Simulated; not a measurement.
bcc Cs, treated with rVV10 (PAW).

Numerical settings: plane-wave cutoff 520 eV, 14×14×14 k mesh, Fermi–Dirac smearing 0.05 eV, scalar-relativistic PAW data made under PBE.

Pressure at four volumes; x = ln(V/100.204 Å³). One pressure is withheld.

```tsv
V (Å³/atom)	x	P (GPa)
94.192	-0.0619	0.168
100.204	0.0000	0.000
104.213	0.0392	-0.091
106.217	0.0583	?
```

Question: Pass a parabola P(x) through the three rows shown, estimate the bulk modulus and its pressure derivative near zero pressure, and predict the withheld pressure.

Answer: Slopes between the rows: (0.000 − (0.168))/(0.0000 − (-0.0619)) = -2.71 and (-0.091 − (0.000))/(0.0392 − (0.0000)) = -2.32 GPa. Their difference over the span 0.1011 is c = 0.39/0.1011 = 3.9 GPa, so P(x) = 0.168 + (-2.71)(x − (-0.0619)) + 3.9 (x − (-0.0619))(x − (0.0000)). At the middle row B = −dP/dx = −[-2.71 + 3.9 × 0.0619] = 2.5 GPa, and B′ = dB/dP = 2c/B = 3.1. At x = 0.0583 the parabola gives -0.130 GPa; the run gives -0.130 GPa. The Birch–Murnaghan fit to the energies at all volumes has B0 = 2.5 GPa and B′ = 3.3.

Measured, for comparison: bulk modulus 2.1 GPa (corrected for temperature and zero-point phonon effects, sources range from 2.1 to 2.3; as tabulated in Levämäki et al. (2014), arXiv:1402.3671). Computed less measured: bulk modulus +19 % (+9 % to +19 % over the range).

Spin–orbit coupling is not included.

The program is a code for electronic structure.
